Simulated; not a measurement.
**AlBH₄: single points with varied inputs**

Aim: run AlBH₄ under a spread of inputs, and see what each costs and gives.

Method: the settings change from run to run; program: unnamed code, Gaussian basis.

1 further run of the same task is left out (it didn't finish).

**1. The molecule**

An earlier PBE0-D4 in a triple-zeta def2 set relaxation fixed the geometry.

SMILES `[BH2][AlH2]`, 6 atoms, charge 0, spin multiplicity 1.

Atoms are counted from 1 here; the program's logs count them from 0.

Bond lengths: B1–Al2 2.115 Å, B1–H3 1.201 Å, B1–H4 1.201 Å, Al2–H5 1.594 Å, Al2–H6 1.594 Å. Angles: Al2–B1–H3 122.9°, Al2–B1–H4 122.9°, H3–B1–H4 114.2°, B1–Al2–H5 121.0°, B1–Al2–H6 121.0°, H5–Al2–H6 118.0°.

Coordinates:

```mol
AlBH4
  3D, bonds by distance, orders not assigned

  6  5  0  0  0  0  0  0  0  0999 V2000
   -0.0203   -1.1234    0.0334 B   0  0
    0.0315    0.9894   -0.0447 Al  0  0
   -0.9743   -1.7651   -0.3120 H   0  0
    0.9018   -1.7837    0.4270 H   0  0
    0.5493    1.7501   -1.3459 H   0  0
   -0.4461    1.8685    1.1960 H   0  0
  1  2  8  0
  1  3  8  0
  1  4  8  0
  2  5  8  0
  2  6  8  0
M  END
```

**2. PBE/aug-cc-pVTZ**

The input, in.yaml:

```yaml
crystal:
  periodic: [false, false, false]
  atoms:
    - {symbol: B, position_ang: [-0.020302, -1.123373, 0.033417]}
    - {symbol: Al, position_ang: [0.031490, 0.989427, -0.044656]}
    - {symbol: H, position_ang: [-0.974295, -1.765091, -0.312050]}
    - {symbol: H, position_ang: [0.901828, -1.783729, 0.426988]}
    - {symbol: H, position_ang: [0.549343, 1.750140, -1.345877]}
    - {symbol: H, position_ang: [-0.446065, 1.868524, 1.195978]}
basis:
  gaussian: {orbitals: aug-cc-pVTZ}
hamiltonian: {xc: {name: PBE}}
```

Launch:

```console
$ dft run in.yaml --threads 2 --pin off --events-out ev --progress --plain --max-ram 4352MiB
```

The log of the run:

```text
Functional definition: PBE
  name "PBE"
  cite "Perdew, Burke & Ernzerhof, Phys. Rev. Lett. 77, 3865 (1996) doi:10.1103/PhysRevLett.77.3865"
  parent pbe
  parameter kappa = 0.804
  parameter beta = 0.06672455060314922
  exchange = pbe_x(kappa = kappa, mu = beta*pi^2/3)
  correlation = pbe_c(beta = beta)
843 factors; their error is unknown
mean field evaluation 1: about -7328.3821 eV, gradient 2.9e1 eV
mean field evaluation 2: about -7328.5399 eV, gradient 2.7e1 eV
mean field evaluation 4: about -7331.4919 eV, gradient 1.1e0 eV
mean field evaluation 8: about -7331.4790 eV, gradient 3.7e-2 eV
mean field -7331.47900214 eV, -269.4268838737 hartree, gradient 2.3e-5 eV, S^2 0.000000; 0 other end points of the search recorded, 0 dependent functions left out
reference -7331.47906340 eV, -269.4268861249 hartree; 11, 11 occupied and 177, 177 virtual orbitals, 843 factors
Total energy: -7331.47906340 eV, -269.4268861249 hartree
```

Run time: 1.2 s. Hardware: 2 threads of Intel Xeon Platinum 8488C, shared host.

**3. B97M-V/x2c-TZVPPall**

Set apart from the defaults: a grid of angular degree 23, the search for lower states set to full.

in.yaml, as its differences from that of step 2:

```diff
@@ -10,3 +10,5 @@
 basis:
-  gaussian: {orbitals: aug-cc-pVTZ}
-hamiltonian: {xc: {name: PBE}}
+  gaussian: {orbitals: x2c-TZVPPall, final_grid: {core_spheres: 8, valence_spheres: 7, degree: 23}}
+hamiltonian: {xc: {name: B97M-V}}
+scf: {lower_state_search: full}
+output: {forces: true}
```

The command is unchanged.

The log of the run:

```text
Functional definition: B97M-V
  name "B97M-V"
  cite "Mardirossian & Head-Gordon, J. Chem. Phys. 142, 074111 (2015) doi:10.1063/1.4907719"
  cite "Becke, J. Chem. Phys. 107, 8554 (1997) doi:10.1063/1.475007"
  cite "Vydrov & Van Voorhis, J. Chem. Phys. 133, 244103 (2010) doi:10.1063/1.3521275"
  # Of w^i u^j: cxij and so on, Table III.
  parameter cx00 = 1.000
  parameter cx01 = 1.308
  parameter cx02 = 1.901
  parameter cx10 = 0.416
  parameter cx11 = 3.070
  parameter css00 = 1.000
  parameter css02 = -1.855
  parameter css10 = -5.668
  parameter css32 = -20.497
  parameter css42 = -20.364
  parameter cos00 = 1.000
  parameter cos01 = 1.573
  parameter cos03 = -6.298
  parameter cos10 = 2.535
  parameter cos32 = -6.427
  parameter b = 6.0
  parameter c = 0.01
  gx(w, u) = cx00 + cx01*u + cx02*u^2 + (cx10 + cx11*u)*w
  gss(w, u) = css00 + css02*u^2 + css10*w + (css32*w^3 + css42*w^4)*u^2
  gos(w, u) = cos00 + cos01*u + cos03*u^3 + cos10*w + cos32*w^3*u^2
  exchange = spin_sum(e_x_unif_s*gx(b97_w, b97_u_x))
  correlation = spin_sum(e_c_pw_mod_same_spin*gss(b97_w, b97_u_same))
      + integral(e_c_pw_mod_opposite_spin*gos(b97_w_opposite, b97_u_opposite)) + vv10(b, c)
673 factors; their error is unknown
mean field evaluation 1: about -7345.9557 eV, gradient 2.0e1 eV
mean field evaluation 2: about -7346.6387 eV, gradient 1.6e1 eV
mean field evaluation 4: about -7347.6616 eV, gradient 7.4e-1 eV
mean field evaluation 8: about -7347.6553 eV, gradient 3.2e-1 eV
mean field evaluation 16: about -7347.6555 eV, gradient 1.9e-5 eV
mean field -7347.65545174 eV, -270.0213574317 hartree, gradient 1.9e-5 eV, S^2 0.000000; 0 other end points of the search recorded, 0 dependent functions left out
the calculation of the forces begins
reference -7347.65552546 eV, -270.0213601410 hartree; 11, 11 occupied and 118, 118 virtual orbitals, 673 factors
Total energy: -7347.65552546 eV, -270.0213601410 hartree
Relativity: scalar
Atom 0 at    -0.020302    -1.123373     0.033417 Å, force     0.002509     0.092461    -0.003357 eV/Å
Atom 1 at     0.031490     0.989427    -0.044656 Å, force    -0.002868    -0.120579     0.004530 eV/Å
Atom 2 at    -0.974295    -1.765091    -0.312050 Å, force     0.093373     0.038713     0.035673 eV/Å
Atom 3 at     0.901828    -1.783729     0.426988 Å, force    -0.091697     0.040673    -0.038675 eV/Å
Atom 4 at     0.549343     1.750140    -1.345877 Å, force    -0.024856    -0.022684     0.064061 eV/Å
Atom 5 at    -0.446065     1.868524     1.195978 Å, force     0.023540    -0.028584    -0.062233 eV/Å
Dipole moment:    -0.002904    -0.117153     0.004326 e Å
```

It took 1.3 s on 2 threads of Intel Xeon Platinum 8488C, shared host.

Largest force 0.121 eV/Å, dipole 0.56 D.

**4. wB97M-V/cc-pVTZ**

in.yaml, as its differences from that of step 3:

```diff
@@ -10,5 +10,3 @@
 basis:
-  gaussian: {orbitals: x2c-TZVPPall, final_grid: {core_spheres: 8, valence_spheres: 7, degree: 23}}
-hamiltonian: {xc: {name: B97M-V}}
-scf: {lower_state_search: full}
-output: {forces: true}
+  gaussian: {orbitals: cc-pVTZ}
+hamiltonian: {xc: {name: wB97M-V}}
```

Same command.

The log of the run:

```text
Functional definition: wB97M-V
  name "wB97M-V"
  cite "Mardirossian & Head-Gordon, J. Chem. Phys. 144, 214110 (2016) doi:10.1063/1.4952647"
  cite "Becke, J. Chem. Phys. 107, 8554 (1997) doi:10.1063/1.475007"
  cite "Vydrov & Van Voorhis, J. Chem. Phys. 133, 244103 (2010) doi:10.1063/1.3521275"
  # Of w^i u^j: cxij and so on, Table III.
  parameter omega = 0.3/bohr
  parameter cx = 0.15
  parameter cx01 = 1.007
  parameter cx10 = 0.259
  parameter css00 = 0.443
  parameter css04 = -1.437
  parameter css10 = -4.535
  parameter css20 = -3.390
  parameter css43 = 4.278
  parameter cos00 = 1.000
  parameter cos10 = 1.358
  parameter cos20 = 2.924
  parameter cos21 = -8.812
  parameter cos60 = -1.390
  parameter cos61 = 9.142
  parameter b = 6.0
  parameter c = 0.01
  gx(w, u) = 1 - cx + cx01*u + cx10*w
  gss(w, u) = css00 + css04*u^4 + css10*w + css20*w^2 + css43*w^4*u^3
  gos(w, u) = cos00 + cos10*w + (cos20 + cos21*u)*w^2 + (cos60 + cos61*u)*w^6
  exchange = spin_sum(e_x_unif_sr(omega)*gx(b97_w, b97_u_x)) + cx*exact_x_sr(omega) + exact_x_lr(omega)
  correlation = spin_sum(e_c_pw_mod_same_spin*gss(b97_w, b97_u_same))
      + integral(e_c_pw_mod_opposite_spin*gos(b97_w_opposite, b97_u_opposite)) + vv10(b, c)
725 factors; their error is unknown
186 factors; integrals over basis functions are off by at most 1.3e-5 eV
mean field evaluation 1: about -7334.9654 eV, gradient 1.3e1 eV
mean field evaluation 2: about -7335.5029 eV, gradient 4.2e0 eV
mean field evaluation 4: about -7335.5657 eV, gradient 1.8e-1 eV
mean field evaluation 8: about -7335.5712 eV, gradient 2.7e-2 eV
mean field -7335.57122005 eV, -269.5772701080 hartree, gradient 5.6e-5 eV, S^2 0.000000; 0 other end points of the search recorded, 0 dependent functions left out
reference -7335.57127293 eV, -269.5772720513 hartree; 11, 11 occupied and 109, 109 virtual orbitals, 725 factors
Total energy: -7335.57127293 eV, -269.5772720513 hartree
```

Run time: 1.9 s. Hardware: 2 threads of Intel Xeon Platinum 8488C, shared host.

**5. RPBE/6-31G***

Set apart from the defaults: D3(BJ) dispersion, high accuracy.

in.yaml, as its differences from that of step 4:

```diff
@@ -10,3 +10,4 @@
 basis:
-  gaussian: {orbitals: cc-pVTZ}
-hamiltonian: {xc: {name: wB97M-V}}
+  gaussian: {orbitals: "6-31G*"}
+hamiltonian: {xc: {name: RPBE}, dispersion: d3bj}
+accuracy: high
```

Same command.

The log of the run:

```text
Functional definition: RPBE
  name "RPBE"
  cite "Hammer, Hansen & Nørskov, Phys. Rev. B 59, 7413 (1999) doi:10.1103/PhysRevB.59.7413"
  cite "Perdew, Burke & Ernzerhof, Phys. Rev. Lett. 77, 3865 (1996) doi:10.1103/PhysRevLett.77.3865"
  parameter kappa = 0.804
  parameter beta = 0.06672455060314922
  exchange = rpbe_x(kappa = kappa, mu = beta*pi^2/3)
  correlation = pbe_c(beta = beta)
890 factors; integrals over basis functions are off by at most 3.8e-9 eV
mean field evaluation 1: about -7334.0738 eV, gradient 1.8e1 eV
mean field evaluation 2: about -7334.6566 eV, gradient 1.5e1 eV
mean field evaluation 4: about -7335.4897 eV, gradient 5.7e-1 eV
mean field evaluation 8: about -7335.4874 eV, gradient 3.0e-3 eV
mean field evaluation 16: about -7335.4874 eV, gradient 6.5e-8 eV
mean field -7335.48740262 eV, -269.5741898743 hartree, gradient 6.6e-8 eV, S^2 0.000000; 0 other end points of the search recorded, 0 dependent functions left out
reference -7335.48740657 eV, -269.5741900194 hartree; 11, 11 occupied and 31, 31 virtual orbitals, 890 factors
Total energy: -7335.95750768 eV, -269.5914659165 hartree
```

Wall time 0.8 s (2 threads of Intel Xeon Platinum 8488C, shared host).

**6. CCSD(T)/6-31++G****

This run has unrestricted orbitals, relativity set to none, high accuracy, the search for lower states set to light.

in.yaml, as its differences from that of step 5:

```diff
@@ -10,4 +10,7 @@
 basis:
-  gaussian: {orbitals: "6-31G*"}
-hamiltonian: {xc: {name: RPBE}, dispersion: d3bj}
+  gaussian: {orbitals: "6-31++G**"}
+magnetization: {spin_polarized: true, initial_magnetization: 0}
+hamiltonian: {xc: {name: HF}, pseudopotentials: {relativity: none}}
+correlation: {method: ccsd_t}
 accuracy: high
+scf: {lower_state_search: light}
```

Launched as before.

The log of the run:

```text
Functional definition: HF
  name "HF"
  cite "Fock, Z. Phys. 61, 126 (1930) doi:10.1007/BF01340294"
  parent pbe
  exchange = exact_x
  correlation = 0
1331 factors; integrals over basis functions are off by at most 3.8e-9 eV
mean field evaluation 1: about -7315.0025 eV, gradient 9.3e0 eV
mean field evaluation 2: about -7315.0344 eV, gradient 9.3e0 eV
mean field evaluation 4: about -7315.9720 eV, gradient 5.1e-1 eV
mean field evaluation 8: about -7315.9747 eV, gradient 6.7e-5 eV
mean field evaluation 16: about -7315.9329 eV, gradient 5.1e-1 eV
mean field evaluation 32: about -7312.8616 eV, gradient 4.0e-3 eV
mean field -7315.97466198 eV, -268.8571098819 hartree, gradient 1.8e-8 eV, S^2 0.000000; 1 other end points of the search recorded, 0 dependent functions left out
determinant -7315.97466198 eV, -268.8571098819 hartree, with singles and doubles -7320.95515802 eV, -269.0401397357 hartree
determinant -7312.86162927 eV, -268.7427080398 hartree, with singles and doubles -7317.75047139 eV, -268.9223696742 hartree
6 core orbitals not correlated: weight in the atoms' cores, before any rotation towards them, 1.000 or more for the frozen orbitals, at most 0.000 for the correlated occupied ones
reference -7315.97466198 eV, -268.8571098819 hartree; 5, 5 occupied and 55, 55 virtual orbitals, 1331 factors
second order -3.98800637 eV of doubles, -0.00000000 eV of singles
cycle   1  -4.92517099 eV  change   -2.8e-1 eV  update   1.9e-2
cycle   2  -4.93182555 eV  change   -6.7e-3 eV  update   5.2e-3
cycle   3  -4.93503248 eV  change   -3.2e-3 eV  update   2.0e-3
cycle   4  -4.93576279 eV  change   -7.3e-4 eV  update   6.4e-4
cycle   5  -4.93584471 eV  change   -8.2e-5 eV  update   2.7e-4
cycle   6  -4.93587747 eV  change   -3.3e-5 eV  update   1.1e-4
cycle   7  -4.93589235 eV  change   -1.5e-5 eV  update   3.4e-5
cycle   8  -4.93589314 eV  change   -7.9e-7 eV  update   1.1e-5
cycle   9  -4.93589139 eV  change    1.8e-6 eV  update   3.3e-6
cycle  10  -4.93589093 eV  change    4.6e-7 eV  update   1.0e-6
cycle  11  -4.93589097 eV  change   -3.1e-8 eV  update   3.1e-7
cycle  12  -4.93589095 eV  change    1.1e-8 eV  update   1.1e-7
cycle  13  -4.93589094 eV  change    1.6e-8 eV  update   5.0e-8
cycle  14  -4.93589095 eV  change   -7.2e-9 eV  update   2.6e-8
cycle  15  -4.93589110 eV  change   -1.5e-7 eV  update   9.7e-8
cycle  16  -4.93589114 eV  change   -3.8e-8 eV  update   3.4e-8
cycle  17  -4.93589114 eV  change   -3.1e-9 eV  update   1.2e-8
cycle  18  -4.93589114 eV  change    4.7e-9 eV  update   4.5e-9
cycle  19  -4.93589113 eV  change    1.8e-9 eV  update   1.4e-9
cycle  20  -4.93589113 eV  change   4.0e-10 eV  update  4.8e-10
perturbative correction -0.09963875 eV, -0.0036616566 hartree
Total energy: -7321.01019186 eV, -269.0421621920 hartree
```

Run time: 3.6 s. Hardware: 2 threads of Intel Xeon Platinum 8488C, shared host; peak memory 0.43 GiB.

⟨S²⟩ 0.000, T1 0.011.

(Part 1 of 2 ends here.)
